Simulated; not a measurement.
With plane-wave PAW r²SCAN+D4, Bi2Se3 in the trigonal phase (R-3m; Bi on 6c, Se on 3a, Se on 6c) relaxes to a = 4.149 Å, c = 29.480 Å. Bi has 6 nearest neighbours from 2.85 Å (octahedral); Se on 3a has 6 nearest neighbours from 3.08 Å (octahedral); Se on 6c has 3 nearest neighbours from 2.85 Å (trigonal pyramidal). Against the elements it lies at -0.44 eV/atom, with no fitted shifts.

It is gapped at this level: 0.68 eV (direct). The valence maximum lies at Γ and the conduction minimum at Γ. HSE06 on the same cell gives 0.85 eV. Gap from r²SCAN+D4 with spin–orbit coupling: 0.03 eV. The electron mass is 0.11, 0.11, 0.56 mₑ (principal values). The hole mass is 0.30, 0.30, 0.44 mₑ (principal values).

An equation-of-state fit gives a bulk modulus of 25.6 GPa. The relaxed-ion elastic constants in GPa are C11 = 83.4, C12 = 23.8, C13 = 17.1, C14 = -8.2, C33 = 31.6, C44 = 16.1. The elastic constants imply a Debye temperature near 173 K. Bader charges are Bi +1.11, Se -0.90 to -0.66 e.

Measured, for comparison: gap (eV) 0.30 [temperature not stated; as given in Sudong Park, Byungki Ryu, Journal of the Korean Physical Society (2016), arXiv:1610.06451] against 0.68 (0.03 with spin–orbit coupling); HSE06 0.85; a (Å) 4.143 [temperature not stated; as given in Xin Luo, Michael B. Sullivan, Su Ying Quek, Physical Review B (2012), arXiv:1308.1523] against 4.149; c (Å) 28.636 [temperature not stated; as given in Xin Luo, Michael B. Sullivan, Su Ying Quek, Physical Review B (2012), arXiv:1308.1523] against 29.480. The calculation is for a static lattice.

The r²SCAN+D4 relaxation kept the symmetry of its start. The references are the lowest solids computed at this level, not always the standard phases. Spin–orbit coupling is left out wherever it is not named.

Potentials: the later of the program's two PAW sets.
